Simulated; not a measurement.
**BeH (doublet): wB97M-V, B2PLYP, PBE-QIDH, RPA-PBE over a series of basis sets**

Aim: see how these functionals change with the basis for BeH (doublet), beside the wave-function levels in the same sets.

Computed with an electronic-structure code, Gaussian basis. Level: all electrons in the functionals, frozen cores in the correlation of double hybrids and RPA.

The runs, in order: wB97M-V, B2PLYP, PBE-QIDH, RPA-PBE, at STO-3G; cc-pVDZ; 6-31G*; cc-pVTZ; 6-31G; cc-pVQZ.

21 further runs of the same task are left out: 9 for a known fault of the program, 3 that didn't finish, 9 set aside as unsound or not needed.

**1. The geometry**

The geometry is an MP2(full)/6-31G* stationary point (not a proven minimum).

2 atoms, charge 0, spin multiplicity 2.

Atoms are counted from 1 here; the program's logs count them from 0.

Bond lengths: Be1–H2 1.348 Å.

No dispersion term is added; wB97M-V holds VV10 nonlocal correlation.

**2. wB97M-V, STO-3G**

in.yaml

```yaml
crystal:
  periodic: [false, false, false]
  atoms:
    - {symbol: Be, position_ang: [0.000000, 0.000000, 0.000000]}
    - {symbol: H, position_ang: [0.000000, 0.000000, 1.348270]}
basis:
  gaussian: {orbitals: STO-3G}
magnetization: {spin_polarized: true, initial_magnetization: 1}
hamiltonian: {xc: {name: wB97M-V}}
output: {orbitals: {seedname: orbitals}}
```

The run is started by

```console
> dft run in.yaml --threads 1 --pin off --events-out ev --progress --plain --max-ram 2393MiB
```

What it wrote, cut to the lines that bear on the results:

```text
Functional definition: wB97M-V
  name "wB97M-V"
  cite "Mardirossian & Head-Gordon, J. Chem. Phys. 144, 214110 (2016) doi:10.1063/1.4952647"
  cite "Becke, J. Chem. Phys. 107, 8554 (1997) doi:10.1063/1.475007"
  cite "Vydrov & Van Voorhis, J. Chem. Phys. 133, 244103 (2010) doi:10.1063/1.3521275"
  # Of w^i u^j: cxij and so on, Table III.
[...]
  gx(w, u) = 1 - cx + cx01*u + cx10*w
  gss(w, u) = css00 + css04*u^4 + css10*w + css20*w^2 + css43*w^4*u^3
  gos(w, u) = cos00 + cos10*w + (cos20 + cos21*u)*w^2 + (cos60 + cos61*u)*w^6
[...]
      + integral(e_c_pw_mod_opposite_spin*gos(b97_w_opposite, b97_u_opposite)) + vv10(b, c)
69 factors; integrals over basis functions are off by at most 1.8e-3 eV
39 factors; integrals over basis functions are off by at most 9.4e-6 eV
[...]
mean field -408.80586556 eV, -15.0233384607 hartree, gradient 3.1e-5 eV, S^2 0.750261; 0 other end points of the search recorded, 0 dependent functions left out
reference -408.80589027 eV, -15.0233393688 hartree; 3, 2 occupied and 3, 4 virtual orbitals, 69 factors
Total energy: -408.80589027 eV, -15.0233393688 hartree
```

Wall time 0.66 s (1 thread of Arm Neoverse V1, shared host).

From the report: ⟨S²⟩ of the determinant 0.750 (pure doublet: 0.75).

**3. wB97M-V, cc-pVDZ**

Changes to in.yaml since step 2:

```diff
@@ -6,3 +6,3 @@
 basis:
-  gaussian: {orbitals: STO-3G}
+  gaussian: {orbitals: cc-pVDZ}
 magnetization: {spin_polarized: true, initial_magnetization: 1}
```

Launched as before.

What it wrote, cut to the lines that bear on the results:

```text
Functional definition: wB97M-V
  name "wB97M-V"
  cite "Mardirossian & Head-Gordon, J. Chem. Phys. 144, 214110 (2016) doi:10.1063/1.4952647"
  cite "Becke, J. Chem. Phys. 107, 8554 (1997) doi:10.1063/1.475007"
  cite "Vydrov & Van Voorhis, J. Chem. Phys. 133, 244103 (2010) doi:10.1063/1.3521275"
  # Of w^i u^j: cxij and so on, Table III.
[...]
  gx(w, u) = 1 - cx + cx01*u + cx10*w
  gss(w, u) = css00 + css04*u^4 + css10*w + css20*w^2 + css43*w^4*u^3
  gos(w, u) = cos00 + cos10*w + (cos20 + cos21*u)*w^2 + (cos60 + cos61*u)*w^6
[...]
      + integral(e_c_pw_mod_opposite_spin*gos(b97_w_opposite, b97_u_opposite)) + vv10(b, c)
196 factors; their error is unknown
77 factors; integrals over basis functions are off by at most 2.7e-5 eV
[...]
mean field -414.44474345 eV, -15.2305634011 hartree, gradient 4.1e-5 eV, S^2 0.750421; 0 other end points of the search recorded, 0 dependent functions left out
reference -414.44477701 eV, -15.2305646342 hartree; 3, 2 occupied and 16, 17 virtual orbitals, 196 factors
Total energy: -414.44477701 eV, -15.2305646342 hartree
```

Run time: 0.84 s. Hardware: 1 thread of Arm Neoverse V1, shared host.

From the report: ⟨S²⟩ of the determinant 0.750 (pure doublet: 0.75).

**4. wB97M-V, 6-31G***

Changes to in.yaml since step 3:

```diff
@@ -6,3 +6,3 @@
 basis:
-  gaussian: {orbitals: cc-pVDZ}
+  gaussian: {orbitals: "6-31G*"}
 magnetization: {spin_polarized: true, initial_magnetization: 1}
```

Same command.

What it wrote, cut to the lines that bear on the results:

```text
Functional definition: wB97M-V
  name "wB97M-V"
  cite "Mardirossian & Head-Gordon, J. Chem. Phys. 144, 214110 (2016) doi:10.1063/1.4952647"
  cite "Becke, J. Chem. Phys. 107, 8554 (1997) doi:10.1063/1.475007"
  cite "Vydrov & Van Voorhis, J. Chem. Phys. 133, 244103 (2010) doi:10.1063/1.3521275"
  # Of w^i u^j: cxij and so on, Table III.
[...]
  gx(w, u) = 1 - cx + cx01*u + cx10*w
  gss(w, u) = css00 + css04*u^4 + css10*w + css20*w^2 + css43*w^4*u^3
  gos(w, u) = cos00 + cos10*w + (cos20 + cos21*u)*w^2 + (cos60 + cos61*u)*w^6
[...]
      + integral(e_c_pw_mod_opposite_spin*gos(b97_w_opposite, b97_u_opposite)) + vv10(b, c)
177 factors; their error is unknown
59 factors; integrals over basis functions are off by at most 1.4e-5 eV
[...]
mean field -414.37186823 eV, -15.2278852863 hartree, gradient 8.9e-5 eV, S^2 0.750460; 0 other end points of the search recorded, 0 dependent functions left out
reference -414.37189513 eV, -15.2278862748 hartree; 3, 2 occupied and 14, 15 virtual orbitals, 177 factors
Total energy: -414.37189513 eV, -15.2278862748 hartree
```

Run time: 0.78 s. Hardware: 1 thread of Arm Neoverse V1, shared host.

From the report: ⟨S²⟩ of the determinant 0.750 (pure doublet: 0.75).

**5. wB97M-V, cc-pVTZ**

Changes to in.yaml since step 4:

```diff
@@ -6,5 +6,5 @@
 basis:
-  gaussian: {orbitals: "6-31G*"}
+  gaussian: {orbitals: cc-pVTZ}
 magnetization: {spin_polarized: true, initial_magnetization: 1}
 hamiltonian: {xc: {name: wB97M-V}}
-output: {orbitals: {seedname: orbitals}}
+output: {forces: true, orbitals: {seedname: orbitals}}
```

Launched as before.

What it wrote, cut to the lines that bear on the results:

```text
Functional definition: wB97M-V
  name "wB97M-V"
  cite "Mardirossian & Head-Gordon, J. Chem. Phys. 144, 214110 (2016) doi:10.1063/1.4952647"
  cite "Becke, J. Chem. Phys. 107, 8554 (1997) doi:10.1063/1.475007"
  cite "Vydrov & Van Voorhis, J. Chem. Phys. 133, 244103 (2010) doi:10.1063/1.3521275"
  # Of w^i u^j: cxij and so on, Table III.
[...]
  gx(w, u) = 1 - cx + cx01*u + cx10*w
  gss(w, u) = css00 + css04*u^4 + css10*w + css20*w^2 + css43*w^4*u^3
  gos(w, u) = cos00 + cos10*w + (cos20 + cos21*u)*w^2 + (cos60 + cos61*u)*w^6
[...]
      + integral(e_c_pw_mod_opposite_spin*gos(b97_w_opposite, b97_u_opposite)) + vv10(b, c)
222 factors; their error is unknown
72 factors; integrals over basis functions are off by at most 1.2e-4 eV
[...]
mean field -414.60242333 eV, -15.2363580297 hartree, gradient 1.9e-5 eV, S^2 0.750523; 0 other end points of the search recorded, 0 dependent functions left out
[...]
reference -414.60246104 eV, -15.2363594154 hartree; 3, 2 occupied and 41, 42 virtual orbitals, 222 factors
Total energy: -414.60246104 eV, -15.2363594154 hartree
Atom 0 at     0.000000     0.000000     0.000000 Å, force    -0.000000    -0.000000     0.087257 eV/Å
Atom 1 at     0.000000     0.000000     1.348270 Å, force     0.000000     0.000000    -0.087257 eV/Å
Dipole moment:    -0.000000     0.000000    -0.066635 e Å
```

Wall time 1.5 s (1 thread of Arm Neoverse V1, shared host).

From the report: ⟨S²⟩ of the determinant 0.751 (pure doublet: 0.75).

**6. wB97M-V, 6-31G**

in.yaml

```yaml
crystal:
  periodic: [false, false, false]
  atoms:
    - {symbol: Be, position_ang: [0.000000, 0.000000, 0.000000]}
    - {symbol: H, position_ang: [0.000000, 0.000000, 1.348270]}
basis:
  gaussian: {orbitals: 6-31G}
magnetization: {spin_polarized: true, initial_magnetization: 1}
hamiltonian: {xc: {name: wB97M-V}}
output: {orbitals: {seedname: orbitals}}
```

Same command.

What it wrote, cut to the lines that bear on the results:

```text
Functional definition: wB97M-V
  name "wB97M-V"
  cite "Mardirossian & Head-Gordon, J. Chem. Phys. 144, 214110 (2016) doi:10.1063/1.4952647"
  cite "Becke, J. Chem. Phys. 107, 8554 (1997) doi:10.1063/1.475007"
  cite "Vydrov & Van Voorhis, J. Chem. Phys. 133, 244103 (2010) doi:10.1063/1.3521275"
  # Of w^i u^j: cxij and so on, Table III.
[...]
  gx(w, u) = 1 - cx + cx01*u + cx10*w
  gss(w, u) = css00 + css04*u^4 + css10*w + css20*w^2 + css43*w^4*u^3
  gos(w, u) = cos00 + cos10*w + (cos20 + cos21*u)*w^2 + (cos60 + cos61*u)*w^6
[...]
      + integral(e_c_pw_mod_opposite_spin*gos(b97_w_opposite, b97_u_opposite)) + vv10(b, c)
157 factors; integrals over basis functions are off by at most 2.4e-4 eV
59 factors; integrals over basis functions are off by at most 7.5e-5 eV
[...]
mean field -414.31369532 eV, -15.2257474711 hartree, gradient 1.5e-5 eV, S^2 0.750348; 0 other end points of the search recorded, 0 dependent functions left out
reference -414.31372193 eV, -15.2257484491 hartree; 3, 2 occupied and 8, 9 virtual orbitals, 157 factors
Total energy: -414.31372193 eV, -15.2257484491 hartree
```

Wall time 0.78 s (1 thread of Arm Neoverse V1, shared host).

From the report: ⟨S²⟩ of the determinant 0.750 (pure doublet: 0.75).

**7. wB97M-V, cc-pVQZ**

Changes to in.yaml since step 6:

```diff
@@ -6,3 +6,3 @@
 basis:
-  gaussian: {orbitals: 6-31G}
+  gaussian: {orbitals: cc-pVQZ}
 magnetization: {spin_polarized: true, initial_magnetization: 1}
```

The command is unchanged.

What it wrote, cut to the lines that bear on the results:

```text
Functional definition: wB97M-V
  name "wB97M-V"
  cite "Mardirossian & Head-Gordon, J. Chem. Phys. 144, 214110 (2016) doi:10.1063/1.4952647"
  cite "Becke, J. Chem. Phys. 107, 8554 (1997) doi:10.1063/1.475007"
  cite "Vydrov & Van Voorhis, J. Chem. Phys. 133, 244103 (2010) doi:10.1063/1.3521275"
  # Of w^i u^j: cxij and so on, Table III.
[...]
  gx(w, u) = 1 - cx + cx01*u + cx10*w
  gss(w, u) = css00 + css04*u^4 + css10*w + css20*w^2 + css43*w^4*u^3
  gos(w, u) = cos00 + cos10*w + (cos20 + cos21*u)*w^2 + (cos60 + cos61*u)*w^6
[...]
      + integral(e_c_pw_mod_opposite_spin*gos(b97_w_opposite, b97_u_opposite)) + vv10(b, c)
252 factors; their error is unknown
88 factors; integrals over basis functions are off by at most 3.3e-5 eV
[...]
mean field -414.63380901 eV, -15.2375114322 hartree, gradient 2.1e-5 eV, S^2 0.750512; 0 other end points of the search recorded, 0 dependent functions left out
reference -414.63384820 eV, -15.2375128723 hartree; 3, 2 occupied and 82, 83 virtual orbitals, 252 factors
Total energy: -414.63384820 eV, -15.2375128723 hartree
```

Wall time 2 s (1 thread of Arm Neoverse V1, shared host).

From the report: ⟨S²⟩ of the determinant 0.751 (pure doublet: 0.75).

**8. B2PLYP, STO-3G**

in.yaml

```yaml
crystal:
  periodic: [false, false, false]
  atoms:
    - {symbol: Be, position_ang: [0.000000, 0.000000, 0.000000]}
    - {symbol: H, position_ang: [0.000000, 0.000000, 1.348270]}
basis:
  gaussian: {orbitals: STO-3G}
magnetization: {spin_polarized: true, initial_magnetization: 1}
hamiltonian: {xc: {name: B2PLYP}}
correlation: {electrons: outside_noble_gas}
```

Same command.

What it wrote, cut to the lines that bear on the results:

```text
Functional definition: B2PLYP
  name "B2PLYP"
  cite "Grimme, J. Chem. Phys. 124, 034108 (2006) doi:10.1063/1.2148954"
  cite "Becke, Phys. Rev. A 38, 3098 (1988) doi:10.1103/PhysRevA.38.3098"
  cite "Lee, Yang & Parr, Phys. Rev. B 37, 785 (1988) doi:10.1103/PhysRevB.37.785"
[...]
69 factors; integrals over basis functions are off by at most 1.8e-3 eV
[...]
mean field -408.35779926 eV, -15.0068723279 hartree, gradient 5.8e-7 eV, S^2 0.751105; 0 other end points of the search recorded, 0 dependent functions left out
1 core orbitals not correlated: weight in the atoms' cores, before any rotation towards them, 1.000 or more for the frozen orbitals, at most 0.000 for the correlated occupied ones
reference -408.35789737 eV, -15.0068759336 hartree; 2, 1 occupied and 3, 4 virtual orbitals, 69 factors
second order -0.46354753 eV of doubles, -0.00000000 eV of singles
Total energy: -408.48305521 eV, -15.0114753991 hartree
```

It took 0.21 s on 1 thread of Arm Neoverse V1, shared host.

From the report: ⟨S²⟩ of the determinant 0.751 (pure doublet: 0.75).

**9. B2PLYP, cc-pVDZ**

Changes to in.yaml since step 8:

```diff
@@ -6,3 +6,3 @@
 basis:
-  gaussian: {orbitals: STO-3G}
+  gaussian: {orbitals: cc-pVDZ}
 magnetization: {spin_polarized: true, initial_magnetization: 1}
```

Launched as before.

What it wrote, cut to the lines that bear on the results:

```text
Functional definition: B2PLYP
  name "B2PLYP"
  cite "Grimme, J. Chem. Phys. 124, 034108 (2006) doi:10.1063/1.2148954"
  cite "Becke, Phys. Rev. A 38, 3098 (1988) doi:10.1103/PhysRevA.38.3098"
  cite "Lee, Yang & Parr, Phys. Rev. B 37, 785 (1988) doi:10.1103/PhysRevB.37.785"
[...]
174 factors; integrals over basis functions are off by at most 9.1e-4 eV
[...]
mean field -414.17586827 eV, -15.2206824205 hartree, gradient 2.4e-6 eV, S^2 0.751734; 0 other end points of the search recorded, 0 dependent functions left out
1 core orbitals not correlated: weight in the atoms' cores, before any rotation towards them, 1.000 or more for the frozen orbitals, at most 0.000 for the correlated occupied ones
reference -414.17597642 eV, -15.2206863948 hartree; 2, 1 occupied and 16, 17 virtual orbitals, 174 factors
second order -0.94005648 eV of doubles, -0.00000000 eV of singles
Total energy: -414.42979167 eV, -15.2300139332 hartree
```

Wall time 0.27 s (1 thread of Arm Neoverse V1, shared host).

From the report: ⟨S²⟩ of the determinant 0.752 (pure doublet: 0.75).

**10. B2PLYP, 6-31G***

Changes to in.yaml since step 9:

```diff
@@ -6,3 +6,3 @@
 basis:
-  gaussian: {orbitals: cc-pVDZ}
+  gaussian: {orbitals: "6-31G*"}
 magnetization: {spin_polarized: true, initial_magnetization: 1}
```

Launched as before.

What it wrote, cut to the lines that bear on the results:

```text
Functional definition: B2PLYP
  name "B2PLYP"
  cite "Grimme, J. Chem. Phys. 124, 034108 (2006) doi:10.1063/1.2148954"
  cite "Becke, Phys. Rev. A 38, 3098 (1988) doi:10.1103/PhysRevA.38.3098"
  cite "Lee, Yang & Parr, Phys. Rev. B 37, 785 (1988) doi:10.1103/PhysRevB.37.785"
[...]
171 factors; integrals over basis functions are off by at most 6.6e-4 eV
[...]
mean field -414.13260153 eV, -15.2190923969 hartree, gradient 1.8e-6 eV, S^2 0.751721; 0 other end points of the search recorded, 0 dependent functions left out
1 core orbitals not correlated: weight in the atoms' cores, before any rotation towards them, 1.000 or more for the frozen orbitals, at most 0.000 for the correlated occupied ones
reference -414.13270312 eV, -15.2190961305 hartree; 2, 1 occupied and 14, 15 virtual orbitals, 171 factors
second order -0.72801599 eV of doubles, -0.00000000 eV of singles
Total energy: -414.32926744 eV, -15.2263197359 hartree
```

Run time: 0.27 s. Hardware: 1 thread of Arm Neoverse V1, shared host.

From the report: ⟨S²⟩ of the determinant 0.752 (pure doublet: 0.75).

**11. B2PLYP, cc-pVTZ**

Changes to in.yaml since step 10:

```diff
@@ -6,3 +6,3 @@
 basis:
-  gaussian: {orbitals: "6-31G*"}
+  gaussian: {orbitals: cc-pVTZ}
 magnetization: {spin_polarized: true, initial_magnetization: 1}
```

Launched as before.

What it wrote, cut to the lines that bear on the results:

```text
Functional definition: B2PLYP
  name "B2PLYP"
  cite "Grimme, J. Chem. Phys. 124, 034108 (2006) doi:10.1063/1.2148954"
  cite "Becke, Phys. Rev. A 38, 3098 (1988) doi:10.1103/PhysRevA.38.3098"
  cite "Lee, Yang & Parr, Phys. Rev. B 37, 785 (1988) doi:10.1103/PhysRevB.37.785"
[...]
250 factors; integrals over basis functions are off by at most 1.3e-3 eV
[...]
mean field -414.27652374 eV, -15.2243814408 hartree, gradient 3.9e-6 eV, S^2 0.751817; 0 other end points of the search recorded, 0 dependent functions left out
1 core orbitals not correlated: weight in the atoms' cores, before any rotation towards them, 1.000 or more for the frozen orbitals, at most 0.000 for the correlated occupied ones
reference -414.27664058 eV, -15.2243857345 hartree; 2, 1 occupied and 41, 42 virtual orbitals, 250 factors
second order -1.11133583 eV of doubles, -0.00000000 eV of singles
Total energy: -414.57670125 eV, -15.2354127608 hartree
```

Wall time 0.45 s (1 thread of Arm Neoverse V1, shared host).

From the report: ⟨S²⟩ of the determinant 0.752 (pure doublet: 0.75).

**12. B2PLYP, 6-31G**

Changes to in.yaml since step 11:

```diff
@@ -6,3 +6,3 @@
 basis:
-  gaussian: {orbitals: cc-pVTZ}
+  gaussian: {orbitals: 6-31G}
 magnetization: {spin_polarized: true, initial_magnetization: 1}
```

Launched as before.

What it wrote, cut to the lines that bear on the results:

```text
Functional definition: B2PLYP
  name "B2PLYP"
  cite "Grimme, J. Chem. Phys. 124, 034108 (2006) doi:10.1063/1.2148954"
  cite "Becke, Phys. Rev. A 38, 3098 (1988) doi:10.1103/PhysRevA.38.3098"
  cite "Lee, Yang & Parr, Phys. Rev. B 37, 785 (1988) doi:10.1103/PhysRevB.37.785"
[...]
157 factors; integrals over basis functions are off by at most 2.4e-4 eV
[...]
mean field -414.04365919 eV, -15.2158238264 hartree, gradient 8.9e-6 eV, S^2 0.751600; 0 other end points of the search recorded, 0 dependent functions left out
1 core orbitals not correlated: weight in the atoms' cores, before any rotation towards them, 1.000 or more for the frozen orbitals, at most 0.000 for the correlated occupied ones
reference -414.04375909 eV, -15.2158274976 hartree; 2, 1 occupied and 8, 9 virtual orbitals, 157 factors
second order -0.56420505 eV of doubles, -0.00000000 eV of singles
Total energy: -414.19609445 eV, -15.2214257189 hartree
```

Run time: 0.21 s. Hardware: 1 thread of Arm Neoverse V1, shared host.

From the report: ⟨S²⟩ of the determinant 0.752 (pure doublet: 0.75).

**13. B2PLYP, cc-pVQZ**

Changes to in.yaml since step 12:

```diff
@@ -6,3 +6,3 @@
 basis:
-  gaussian: {orbitals: 6-31G}
+  gaussian: {orbitals: cc-pVQZ}
 magnetization: {spin_polarized: true, initial_magnetization: 1}
```

The command is unchanged.

What it wrote, cut to the lines that bear on the results:

```text
Functional definition: B2PLYP
  name "B2PLYP"
  cite "Grimme, J. Chem. Phys. 124, 034108 (2006) doi:10.1063/1.2148954"
  cite "Becke, Phys. Rev. A 38, 3098 (1988) doi:10.1103/PhysRevA.38.3098"
  cite "Lee, Yang & Parr, Phys. Rev. B 37, 785 (1988) doi:10.1103/PhysRevB.37.785"
[...]
509 factors; integrals over basis functions are off by at most 1.3e-3 eV
[...]
mean field -414.30434986 eV, -15.2254040317 hartree, gradient 3.1e-6 eV, S^2 0.751834; 0 other end points of the search recorded, 0 dependent functions left out
1 core orbitals not correlated: weight in the atoms' cores, before any rotation towards them, 1.000 or more for the frozen orbitals, at most 0.000 for the correlated occupied ones
reference -414.30446718 eV, -15.2254083431 hartree; 2, 1 occupied and 82, 83 virtual orbitals, 509 factors
second order -1.17306289 eV of doubles, -0.00000000 eV of singles
Total energy: -414.62119416 eV, -15.2370478449 hartree
```

Wall time 0.96 s (1 thread of Arm Neoverse V1, shared host).

From the report: ⟨S²⟩ of the determinant 0.752 (pure doublet: 0.75).

**14. PBE-QIDH, STO-3G**

Changes to in.yaml since step 13:

```diff
@@ -6,5 +6,5 @@
 basis:
-  gaussian: {orbitals: cc-pVQZ}
+  gaussian: {orbitals: STO-3G}
 magnetization: {spin_polarized: true, initial_magnetization: 1}
-hamiltonian: {xc: {name: B2PLYP}}
+hamiltonian: {xc: {name: PBE-QIDH}}
 correlation: {electrons: outside_noble_gas}
```

Same command.

What it wrote, cut to the lines that bear on the results:

```text
Functional definition: PBE-QIDH
  name "PBE-QIDH"
  cite "Brémond, Sancho-García, Pérez-Jiménez & Adamo, J. Chem. Phys. 141, 031101 (2014) doi:10.1063/1.4890314"
  cite "Perdew, Burke & Ernzerhof, Phys. Rev. Lett. 77, 3865 (1996) doi:10.1103/PhysRevLett.77.3865"
[...]
69 factors; integrals over basis functions are off by at most 1.8e-3 eV
[...]
mean field -407.96096222 eV, -14.9922888357 hartree, gradient 2.7e-6 eV, S^2 0.751028; 0 other end points of the search recorded, 0 dependent functions left out
1 core orbitals not correlated: weight in the atoms' cores, before any rotation towards them, 1.000 or more for the frozen orbitals, at most 0.000 for the correlated occupied ones
reference -407.96096939 eV, -14.9922890991 hartree; 2, 1 occupied and 3, 4 virtual orbitals, 69 factors
second order -0.41686674 eV of doubles, -0.00000000 eV of singles
Total energy: -408.09992497 eV, -14.9973956225 hartree
```

Run time: 0.21 s. Hardware: 1 thread of Arm Neoverse V1, shared host.

From the report: ⟨S²⟩ of the determinant 0.751 (pure doublet: 0.75).

**15. PBE-QIDH, cc-pVDZ**

Changes to in.yaml since step 14:

```diff
@@ -6,3 +6,3 @@
 basis:
-  gaussian: {orbitals: STO-3G}
+  gaussian: {orbitals: cc-pVDZ}
 magnetization: {spin_polarized: true, initial_magnetization: 1}
```

The command is unchanged.

What it wrote, cut to the lines that bear on the results:

```text
Functional definition: PBE-QIDH
  name "PBE-QIDH"
  cite "Brémond, Sancho-García, Pérez-Jiménez & Adamo, J. Chem. Phys. 141, 031101 (2014) doi:10.1063/1.4890314"
  cite "Perdew, Burke & Ernzerhof, Phys. Rev. Lett. 77, 3865 (1996) doi:10.1103/PhysRevLett.77.3865"
[...]
174 factors; integrals over basis functions are off by at most 9.1e-4 eV
[...]
mean field -413.76755935 eV, -15.2056773445 hartree, gradient 7.6e-6 eV, S^2 0.751558; 0 other end points of the search recorded, 0 dependent functions left out
1 core orbitals not correlated: weight in the atoms' cores, before any rotation towards them, 1.000 or more for the frozen orbitals, at most 0.000 for the correlated occupied ones
reference -413.76756896 eV, -15.2056776977 hartree; 2, 1 occupied and 16, 17 virtual orbitals, 174 factors
second order -0.86275206 eV of doubles, -0.00000000 eV of singles
Total energy: -414.05515298 eV, -15.2162462155 hartree
```

Run time: 0.27 s. Hardware: 1 thread of Arm Neoverse V1, shared host.

From the report: ⟨S²⟩ of the determinant 0.752 (pure doublet: 0.75).

[end of part 1 of 2]
